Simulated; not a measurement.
According to DFT-PBEsol with PAW potentials, BN in the zinc blende structure (F-43m) relaxes to a = 3.605 Å. B has 4 nearest neighbours from 1.56 Å (tetrahedral); N has 4 nearest neighbours from 1.56 Å (tetrahedral). Against the elements it lies at -1.34 eV/atom, with no fitted shifts.

The Kohn–Sham gap is 4.29 eV (indirect). The valence maximum lies at Γ and the conduction minimum at X (3 equivalent valleys). HSE06 on the same cell gives 5.79 eV. Electrons at the band edge weigh 0.29, 0.29, 0.89 mₑ (principal values).

The bulk modulus is 385 GPa. The relaxed-ion elastic constants in GPa are C11 = 792, C12 = 181, C44 = 455. The elastic constants imply a Debye temperature near 1900 K. Perturbation theory gives ε∞ = 4.63. Born charges are B +1.90, N -1.90 e.

Measured, for comparison: gap (eV) 6.20 [room temperature; 300 K; as given in arXiv:1206.3780] against 4.29; HSE06 5.79; a (Å) 3.593 [static lattice; 0 K; as given in Tamar Goldzak, Xiao Wang, Hong-Zhou Ye et al., The Journal of Chemical Physics (2022), arXiv:2208.04865] against 3.605; B₀ (GPa) 410 [static lattice; 0 K; as given in Daniel Mejia-Rodriguez, S. B. Trickey, Physical review. B. (2018), arXiv:1807.09216] against 385. The calculation is for a static lattice.

The cell was relaxed with PBEsol under the symmetry of its start. The references are the lowest solids computed at this level, not always the standard phases (solids in place of the gases).

Potentials: the earlier of the program's two PAW sets. The files were generated under PBE; for other functionals the program regenerates the frozen cores, and for LDA and PBEsol the local potential too.
